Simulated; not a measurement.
**NH₂O (doublet): correlated methods under varied settings at a displaced geometry (v2)**

Aim: run NH₂O (doublet) at one geometry under a spread of methods and options, and see what each costs and gives.

Method: the settings change from run to run; program: unnamed code, Gaussian basis.

18 further runs of the same task are left out: 9 that didn't finish, 9 set aside as unsound or not needed.

## 1. The geometry

The geometry is a PBE0/def2-TZVP stationary point (not a proven minimum) with its atoms shifted at random (size 0.100 Å).

4 atoms, charge 0, spin multiplicity 2.

Atoms are counted from 1 here; the program's logs count them from 0.

Bond lengths: N1–O2 1.261 Å, N1–H3 0.999 Å, N1–H4 1.093 Å. Angles: O2–N1–H3 119.5°, O2–N1–H4 119.2°, H3–N1–H4 119.7°.

Geometry (Å):

```tsv
atom	x (Å)	y (Å)	z (Å)
N1	0.0853	-0.0009	0.5918
O2	-0.0796	0.0074	-0.6585
H3	-0.0029	0.8512	1.1052
H4	0.0802	-0.9565	1.1234
```

## 2. NEVPT2(1,4)/cc-pVDZ

in.yaml

```yaml
crystal:
  periodic: [false, false, false]
  atoms:
    - {symbol: N, position_ang: [0.085317, -0.000930, 0.591837]}
    - {symbol: O, position_ang: [-0.079557, 0.007444, -0.658519]}
    - {symbol: H, position_ang: [-0.002936, 0.851240, 1.105156]}
    - {symbol: H, position_ang: [0.080172, -0.956470, 1.123370]}
basis:
  gaussian: {orbitals: cc-pVDZ}
magnetization: {spin_polarized: false, initial_magnetization: 1}
correlation: {method: sc_nevpt2, electrons: all, active_space: {window: {electrons: 1, orbitals: 4}, states: [{multiplicity: 2, weights: [0.5, 1, 1, 1]}]}}
scf: {lower_state_search: off}
```

Command:

```bash
dft run in.yaml --threads 1 --pin off --events-out ev --progress --plain --max-ram 2393MiB
```

Output:

```text
Functional definition: HF
  name "HF"
  cite "Fock, Z. Phys. 61, 126 (1930) doi:10.1007/BF01340294"
  parent pbe
  exchange = exact_x
  correlation = 0
these checks for a lower state are left out or cut short: stability, starts, cluster_reference, orbital_swaps, neighbouring_geometries, increment
678 factors; integrals over basis functions are off by at most 2.0e-7 eV
mean field evaluation 1: about -3546.3329 eV, gradient 2.5e1 eV
mean field evaluation 2: about -3546.4052 eV, gradient 2.5e1 eV
mean field evaluation 4: about -3547.9944 eV, gradient 2.2e0 eV
mean field evaluation 8: about -3548.1266 eV, gradient 1.1e0 eV
mean field evaluation 16: about -3548.1410 eV, gradient 2.0e-6 eV
mean field -3548.14097112 eV, -130.3917756723 hartree, gradient 2.0e-6 eV, S^2 0.750000; 0 other end points of the search recorded, 0 dependent functions left out
reference -3548.14097112 eV, -130.3917756723 hartree; 9, 8 occupied and 29, 30 virtual orbitals, 678 factors
state -3547.44599215 eV, -130.3662356662 hartree
state -3541.92681489 eV, -130.1634096430 hartree
state -3539.95164167 eV, -130.0908233659 hartree
state -3537.04092022 eV, -129.9838563257 hartree
state -3547.44599215 eV, -130.3662356662 hartree; corrected -3557.91758544 eV, -130.7510596217 hartree
state -3541.92681489 eV, -130.1634096430 hartree; corrected -3552.50524109 eV, -130.5521596355 hartree
state -3539.95164167 eV, -130.0908233659 hartree; corrected -3550.43376131 eV, -130.4760341577 hartree
state -3537.04092022 eV, -129.9838563257 hartree; corrected -3548.07335715 eV, -130.3892909046 hartree
Total energy: -3551.42032922 eV, -130.5122898596 hartree
Checks for a lower state left out: stability, starts, cluster_reference, orbital_swaps, neighbouring_geometries, increment
```

It took 0.81 s on 1 thread of Intel Xeon Platinum 8259CL at 2.50GHz, shared host.

From the report: 4 determinants; active occupations (of the averaged states) 0.29, 0.29, 0.29, 0.14.

## 3. NEVPT4(SD)(7,5)/6-31G

in.yaml

```yaml
crystal:
  periodic: [false, false, false]
  atoms:
    - {symbol: N, position_ang: [0.085317, -0.000930, 0.591837]}
    - {symbol: O, position_ang: [-0.079557, 0.007444, -0.658519]}
    - {symbol: H, position_ang: [-0.002936, 0.851240, 1.105156]}
    - {symbol: H, position_ang: [0.080172, -0.956470, 1.123370]}
basis:
  gaussian: {orbitals: 6-31G}
magnetization: {spin_polarized: false, initial_magnetization: 1}
hamiltonian: {pseudopotentials: {relativity: scalar}}
correlation: {method: fic_nevpt4_sd, electrons: outside_noble_gas, active_space: {window: {electrons: 7, orbitals: 5}}}
```

Same command.

Output:

```text
Functional definition: HF
  name "HF"
  cite "Fock, Z. Phys. 61, 126 (1930) doi:10.1007/BF01340294"
  parent pbe
  exchange = exact_x
  correlation = 0
276 factors; integrals over basis functions are off by at most 2.6e-4 eV
mean field evaluation 1: about -3546.4588 eV, gradient 2.5e1 eV
mean field evaluation 2: about -3546.4686 eV, gradient 2.5e1 eV
mean field evaluation 4: about -3548.2880 eV, gradient 2.6e0 eV
mean field evaluation 8: about -3548.4692 eV, gradient 7.1e-2 eV
mean field -3548.46828486 eV, -130.4038042304 hartree, gradient 9.2e-6 eV, S^2 0.750000; 0 other end points of the search recorded, 0 dependent functions left out
reference -3548.46828486 eV, -130.4038042304 hartree; 9, 8 occupied and 13, 14 virtual orbitals, 276 factors
state -3549.69975017 eV, -130.4490597460 hartree
state -3549.69975017 eV, -130.4490597460 hartree; corrected -3554.80069497 eV, -130.6365160097 hartree
Total energy: -3554.80069497 eV, -130.6365160097 hartree
Relativity: scalar
```

Wall time 0.69 s (1 thread of Intel Xeon Platinum 8259CL at 2.50GHz, shared host).

From the report: 50 determinants; active occupations 2.00, 1.98, 1.97, 1.02, 0.03.

## 4. NEVPT2(9,6)/def2-SVP

in.yaml

```yaml
crystal:
  periodic: [false, false, false]
  atoms:
    - {symbol: N, position_ang: [0.085317, -0.000930, 0.591837]}
    - {symbol: O, position_ang: [-0.079557, 0.007444, -0.658519]}
    - {symbol: H, position_ang: [-0.002936, 0.851240, 1.105156]}
    - {symbol: H, position_ang: [0.080172, -0.956470, 1.123370]}
basis:
  gaussian: {orbitals: def2-SVP}
magnetization: {spin_polarized: false, initial_magnetization: 1}
correlation: {method: sc_nevpt2, electrons: outside_noble_gas, active_space: {window: {electrons: 9, orbitals: 6}}}
output: {forces: true}
```

Same command.

Output, shortened:

```text
Functional definition: HF
  name "HF"
  cite "Fock, Z. Phys. 61, 126 (1930) doi:10.1007/BF01340294"
  parent pbe
[...]
375 factors; integrals over basis functions are off by at most 1.4e-3 eV
[...]
mean field -3545.06687978 eV, -130.2788048993 hartree, gradient 1.8e-6 eV, S^2 0.750000; 0 other end points of the search recorded, 0 dependent functions left out
reference -3545.06687978 eV, -130.2788048993 hartree; 9, 8 occupied and 29, 30 virtual orbitals, 375 factors
state -3546.26034753 eV, -130.3226640301 hartree
state -3546.26034753 eV, -130.3226640301 hartree; corrected -3554.08681512 eV, -130.6102814091 hartree
[...]
Total energy: -3554.08681512 eV, -130.6102814091 hartree
Atom 0 at     0.085317    -0.000930     0.591837 Å, force     0.159761    -3.161358     1.185031 eV/Å
Atom 1 at    -0.079557     0.007444    -0.658519 Å, force    -0.077329    -0.010671    -0.639267 eV/Å
Atom 2 at    -0.002936     0.851240     1.105156 Å, force    -0.083465     0.700317     0.647493 eV/Å
Atom 3 at     0.080172    -0.956470     1.123370 Å, force     0.001034     2.471711    -1.193256 eV/Å
Dipole moment:     0.010780    -0.015849     0.653662 e Å
```

Wall time 1.6 s (1 thread of Intel Xeon Platinum 8259CL at 2.50GHz, shared host).

From the report: 90 determinants; active occupations 2.00, 2.00, 1.98, 1.97, 1.01, 0.03.

## 5. CCSD(T) on ROHF/cc-pVDZ

in.yaml, as its differences from that of step 4:

```diff
@@ -8,5 +8,4 @@
 basis:
-  gaussian: {orbitals: def2-SVP}
+  gaussian: {orbitals: cc-pVDZ}
 magnetization: {spin_polarized: false, initial_magnetization: 1}
-correlation: {method: sc_nevpt2, electrons: outside_noble_gas, active_space: {window: {electrons: 9, orbitals: 6}}}
-output: {forces: true}
+correlation: {method: ccsd_t, electrons: all}
```

Same command.

Output, shortened:

```text
Functional definition: HF
  name "HF"
  cite "Fock, Z. Phys. 61, 126 (1930) doi:10.1007/BF01340294"
  parent pbe
[...]
352 factors; integrals over basis functions are off by at most 1.6e-3 eV
[...]
mean field -3548.14091832 eV, -130.3917737320 hartree, gradient 2.0e-6 eV, S^2 0.750000; 1 other end points of the search recorded, 0 dependent functions left out
[...]
determinant -3548.14091832 eV, -130.3917737320 hartree, with singles and doubles -3558.07669227 eV, -130.7569066899 hartree
determinant -3546.10761465 eV, -130.3170512003 hartree, with singles and doubles -3555.43832000 eV, -130.6599482974 hartree
reference -3548.14091832 eV, -130.3917737320 hartree; 9, 8 occupied and 29, 30 virtual orbitals, 352 factors
second order -9.31856796 eV of doubles, -0.12665250 eV of singles
cycle   1  -9.93558695 eV  change    1.9e-4 eV  update   7.2e-4
[...]
cycle   8  -9.93579020 eV  change    3.7e-6 eV  update   5.5e-6
perturbative correction -0.23689949 eV, -0.0087058959 hartree
Total energy: -3558.31360801 eV, -130.7656131830 hartree
```

Run time: 2.4 s. Hardware: 1 thread of Intel Xeon Platinum 8259CL at 2.50GHz, shared host.

From the report: correlation -10.1727 eV; T1 0.023; largest double amplitude 0.03.

## 6. MP2 on ROHF/cc-pVDZ

in.yaml, as its differences from that of step 5:

```diff
@@ -10,2 +10,2 @@
 magnetization: {spin_polarized: false, initial_magnetization: 1}
-correlation: {method: ccsd_t, electrons: all}
+correlation: {method: mp2, electrons: all}
```

Launched as before.

Output:

```text
Functional definition: HF
  name "HF"
  cite "Fock, Z. Phys. 61, 126 (1930) doi:10.1007/BF01340294"
  parent pbe
  exchange = exact_x
  correlation = 0
352 factors; integrals over basis functions are off by at most 1.6e-3 eV
mean field evaluation 1: about -3546.3329 eV, gradient 2.5e1 eV
mean field evaluation 2: about -3546.4051 eV, gradient 2.5e1 eV
mean field evaluation 4: about -3547.9943 eV, gradient 2.2e0 eV
mean field evaluation 8: about -3548.1265 eV, gradient 1.1e0 eV
mean field evaluation 16: about -3548.1409 eV, gradient 2.0e-6 eV
mean field -3548.14091832 eV, -130.3917737320 hartree, gradient 2.0e-6 eV, S^2 0.750000; 0 other end points of the search recorded, 0 dependent functions left out
reference -3548.14091832 eV, -130.3917737320 hartree; 9, 8 occupied and 29, 30 virtual orbitals, 352 factors
second order -9.31856796 eV of doubles, -0.12665250 eV of singles
Total energy: -3557.58613878 eV, -130.7388791815 hartree
```

Wall time 0.36 s (1 thread of Intel Xeon Platinum 8259CL at 2.50GHz, shared host).

## 7. CASSCF(3,3)/cc-pVDZ

in.yaml, as its differences from that of step 6:

```diff
@@ -8,4 +8,5 @@
 basis:
-  gaussian: {orbitals: cc-pVDZ}
+  gaussian: {orbitals: cc-pVDZ, fitting: {mean_field: def2-universal-jkfit}}
 magnetization: {spin_polarized: false, initial_magnetization: 1}
-correlation: {method: mp2, electrons: all}
+correlation: {active_space: {window: {electrons: 3, orbitals: 3}, states: [{multiplicity: 2, weights: [1, 0.5, 1]}, {multiplicity: 4, weights: [1]}]}}
+output: {forces: true}
```

Same command.

Output, shortened:

```text
Functional definition: HF
  name "HF"
  cite "Fock, Z. Phys. 61, 126 (1930) doi:10.1007/BF01340294"
  parent pbe
[...]
190 factors; integrals over basis functions are off by at most 2.3e-1 eV
[...]
mean field -3548.13864906 eV, -130.3916903381 hartree, gradient 2.3e-6 eV, S^2 0.750000; 0 other end points of the search recorded, 0 dependent functions left out
reference -3548.13864906 eV, -130.3916903381 hartree; 9, 8 occupied and 29, 30 virtual orbitals, 190 factors
state -3547.22260621 eV, -130.3580263844 hartree
state -3545.48835386 eV, -130.2942937859 hartree
state -3541.90143537 eV, -130.1624769628 hartree
state -3540.88155120 eV, -130.1249969110 hartree
[...]
Total energy: -3543.64279135 eV, -130.2264706146 hartree
Atom 0 at     0.085317    -0.000930     0.591837 Å, force    -0.524017    -1.107382    -3.830615 eV/Å
Atom 1 at    -0.079557     0.007444    -0.658519 Å, force     0.458808     0.181650     2.937985 eV/Å
Atom 2 at    -0.002936     0.851240     1.105156 Å, force    -0.064577     1.690468     0.587749 eV/Å
Atom 3 at     0.080172    -0.956470     1.123370 Å, force     0.129786    -0.764737     0.304881 eV/Å
Dipole moment:    -0.011269     0.257459     0.131262 e Å
```

Wall time 0.33 s (1 thread of Intel Xeon Platinum 8259CL at 2.50GHz, shared host).

From the report: 9 determinants; active occupations (of the averaged states) 1.57, 0.86, 0.57.

## 8. NEVPT2(13,8)/cc-pVDZ

in.yaml

```yaml
crystal:
  periodic: [false, false, false]
  atoms:
    - {symbol: N, position_ang: [0.085317, -0.000930, 0.591837]}
    - {symbol: O, position_ang: [-0.079557, 0.007444, -0.658519]}
    - {symbol: H, position_ang: [-0.002936, 0.851240, 1.105156]}
    - {symbol: H, position_ang: [0.080172, -0.956470, 1.123370]}
basis:
  gaussian: {orbitals: cc-pVDZ}
magnetization: {spin_polarized: false, initial_magnetization: 1}
correlation: {method: sc_nevpt2, electrons: all, active_space: {window: {electrons: 13, orbitals: 8}}}
output: {forces: true}
```

The command is unchanged.

Output, shortened:

```text
Functional definition: HF
  name "HF"
  cite "Fock, Z. Phys. 61, 126 (1930) doi:10.1007/BF01340294"
  parent pbe
[...]
352 factors; integrals over basis functions are off by at most 1.6e-3 eV
[...]
mean field -3548.14091832 eV, -130.3917737320 hartree, gradient 2.0e-6 eV, S^2 0.750000; 0 other end points of the search recorded, 0 dependent functions left out
reference -3548.14091832 eV, -130.3917737320 hartree; 9, 8 occupied and 29, 30 virtual orbitals, 352 factors
state -3549.36019478 eV, -130.4365813153 hartree
state -3549.36019478 eV, -130.4365813153 hartree; corrected -3556.77277245 eV, -130.7089885204 hartree
[...]
Total energy: -3556.77277245 eV, -130.7089885204 hartree
Atom 0 at     0.085317    -0.000930     0.591837 Å, force     0.290748    -3.175476     1.809950 eV/Å
Atom 1 at    -0.079557     0.007444    -0.658519 Å, force    -0.167606     0.008751    -1.156895 eV/Å
Atom 2 at    -0.002936     0.851240     1.105156 Å, force    -0.102937     0.626670     0.578926 eV/Å
Atom 3 at     0.080172    -0.956470     1.123370 Å, force    -0.020205     2.540056    -1.231982 eV/Å
Dipole moment:     0.009464    -0.016290     0.633924 e Å
```

It took 1.3 s on 1 thread of Intel Xeon Platinum 8259CL at 2.50GHz, shared host.

From the report: 224 determinants; active occupations 2.00, 2.00, 2.00, 2.00, 1.98, 1.97, 1.02, 0.03.

## 9. CASSCF(13,7)/cc-pVDZ

in.yaml, as its differences from that of step 8:

```diff
@@ -10,3 +10,2 @@
 magnetization: {spin_polarized: false, initial_magnetization: 1}
-correlation: {method: sc_nevpt2, electrons: all, active_space: {window: {electrons: 13, orbitals: 8}}}
-output: {forces: true}
+correlation: {active_space: {window: {electrons: 13, orbitals: 7}}}
```

Same command.

Output:

```text
Functional definition: HF
  name "HF"
  cite "Fock, Z. Phys. 61, 126 (1930) doi:10.1007/BF01340294"
  parent pbe
  exchange = exact_x
  correlation = 0
352 factors; integrals over basis functions are off by at most 1.6e-3 eV
mean field evaluation 1: about -3546.3329 eV, gradient 2.5e1 eV
mean field evaluation 2: about -3546.4051 eV, gradient 2.5e1 eV
mean field evaluation 4: about -3547.9943 eV, gradient 2.2e0 eV
mean field evaluation 8: about -3548.1265 eV, gradient 1.1e0 eV
mean field evaluation 16: about -3548.1409 eV, gradient 2.0e-6 eV
mean field -3548.14091832 eV, -130.3917737320 hartree, gradient 2.0e-6 eV, S^2 0.750000; 0 other end points of the search recorded, 0 dependent functions left out
reference -3548.14091832 eV, -130.3917737320 hartree; 9, 8 occupied and 29, 30 virtual orbitals, 352 factors
state -3548.14091832 eV, -130.3917737320 hartree
Total energy: -3548.14091832 eV, -130.3917737320 hartree
```

It took 0.94 s on 1 thread of Intel Xeon Platinum 8259CL at 2.50GHz, shared host.

From the report: 7 determinants; active occupations 2.00, 2.00, 2.00, 2.00, 2.00, 2.00, 1.00. 

## 10. CCSD on UHF/def2-mTZVP

in.yaml, as its differences from that of step 9:

```diff
@@ -8,4 +8,5 @@
 basis:
-  gaussian: {orbitals: cc-pVDZ}
-magnetization: {spin_polarized: false, initial_magnetization: 1}
-correlation: {active_space: {window: {electrons: 13, orbitals: 7}}}
+  gaussian: {orbitals: def2-mTZVP}
+magnetization: {spin_polarized: true, initial_magnetization: 1}
+correlation: {method: ccsd, electrons: all}
+output: {forces: true}
```

The command is unchanged.

Output, shortened:

```text
Functional definition: HF
  name "HF"
  cite "Fock, Z. Phys. 61, 126 (1930) doi:10.1007/BF01340294"
  parent pbe
[...]
439 factors; integrals over basis functions are off by at most 1.1e-3 eV
[...]
mean field -3549.26117948 eV, -130.4329425702 hartree, gradient 3.0e-6 eV, S^2 0.767937; 1 other end points of the search recorded, 0 dependent functions left out
determinant -3549.26117948 eV, -130.4329425702 hartree, with singles and doubles -3560.15116522 eV, -130.8331421646 hartree
determinant -3547.14904188 eV, -130.3553229451 hartree, with singles and doubles -3557.48480772 eV, -130.7351553338 hartree
reference -3549.26117948 eV, -130.4329425702 hartree; 9, 8 occupied and 40, 41 virtual orbitals, 439 factors
second order -10.43778689 eV of doubles, -0.00000000 eV of singles
cycle   1  -10.92638023 eV  change   -9.2e-1 eV  update   1.6e-2
[...]
cycle  13  -10.94884008 eV  change   -7.3e-7 eV  update   1.1e-6
[...]
Total energy: -3560.21001956 eV, -130.8353050217 hartree
Atom 0 at     0.085317    -0.000930     0.591837 Å, force     0.421220    -2.964503     2.027499 eV/Å
Atom 1 at    -0.079557     0.007444    -0.658519 Å, force    -0.233206     0.020803    -1.428523 eV/Å
Atom 2 at    -0.002936     0.851240     1.105156 Å, force    -0.139523     0.673068     0.534389 eV/Å
Atom 3 at     0.080172    -0.956470     1.123370 Å, force    -0.048492     2.270632    -1.133365 eV/Å
Dipole moment:     0.008983    -0.012563     0.653675 e Å
```

Run time: 9 s. Hardware: 1 thread of Intel Xeon Platinum 8259CL at 2.50GHz, shared host.

From the report: ⟨S²⟩ of the determinant 0.768 (pure doublet: 0.75); correlation -10.9488 eV; T1 0.021; largest double amplitude 0.03.

## 11. All runs side by side

Where basis and cores are those of an earlier UCCSDT(Q)/cc-pVDZ run (-3558.2424 eV), and the state is the same kind, the miss against it is given.

```tsv
level	correlated	functions	energy (eV)	from UCCSDT(Q) (meV)	time
NEVPT2(1,4)/cc-pVDZ (mean of several states)	all	38	-3551.4203		0.81 s
NEVPT4(SD)(7,5)/6-31G (relativity set)	outside noble gas	22	-3554.8007		0.69 s
NEVPT2(9,6)/def2-SVP	outside noble gas	38	-3554.0868		1.6 s
CCSD(T) on ROHF/cc-pVDZ	all	38	-3558.3136		2.4 s
MP2 on ROHF/cc-pVDZ	all	38	-3557.5861		0.36 s
CASSCF(3,3)/cc-pVDZ (mean of several states)		38	-3543.6428		0.33 s
NEVPT2(13,8)/cc-pVDZ	all	38	-3556.7728		1.3 s
CASSCF(13,7)/cc-pVDZ		38	-3548.1409	10101.4	0.94 s
CCSD on UHF/def2-mTZVP	all	49	-3560.2100		9 s
```

## 12. Summary of results

| quantity | value |
| --- | --- |
| runs | 9 |
| quickest | CASSCF(3,3)/cc-pVDZ (mean of several states), 0.33 s |
| slowest | CCSD on UHF/def2-mTZVP, 9 s |

What this shows: Total energies in different bases, with other cores or another treatment of relativity can't be set against each other. CCSD on UHF/def2-mTZVP took 27 times as long as CASSCF(3,3)/cc-pVDZ (mean of several states); the jobs differ in more than the method. Hartree-Fock, CASSCF and CASCI lack dynamic correlation by design.
